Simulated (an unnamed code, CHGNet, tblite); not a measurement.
How well does each level of theory give the equilibrium lattice constant a of fluorite CaF2?

Reference value: 5.466 Å (measured, temperature not stated, no zero-point or thermal correction; as tabulated in Råsander and Moram (2015), arXiv:1505.02379).

| level (code) | value (Å) | difference (%) |
|---|---|---|
| GFN1-xTB (tblite) | 5.137 | -6.02 |
| CHGNet-r²SCAN | 5.443 | -0.42 |
| LDA (unnamed code) | 5.326 | -2.56 |
| PBE (unnamed code) | 5.511 | +0.82 |
| r²SCAN (unnamed code) | 5.439 | -0.49 |

The reference's temperature isn't stated, so close values are not ranked against it. Off by more than 1.25 %, or 1.75 % on the side where a correction would as a rule narrow the miss (bounds picked here): GFN1-xTB (-6.02 %), LDA (-2.56 %).

The reference isn't brought to a static lattice, while the calculations are for one, so the differences are not the levels' errors alone. A static lattice is as a rule a little smaller than the measured one.  GFN1-xTB: the method was fitted mainly to molecules. GFN1-xTB: the run uses a supercell at the zone centre in place of a k mesh. Cutoffs differ between the levels. The unnamed code's density-functional and Hartree–Fock values are scalar-relativistic unless marked +SOC, with PAW data made under PBE.

Machine-learned potentials (CHGNet-r²SCAN) are trained on DFT data: a solid inside that data is no test of them.

Differences are worked out from the printed values.

The unnamed code is an electronic-structure program.
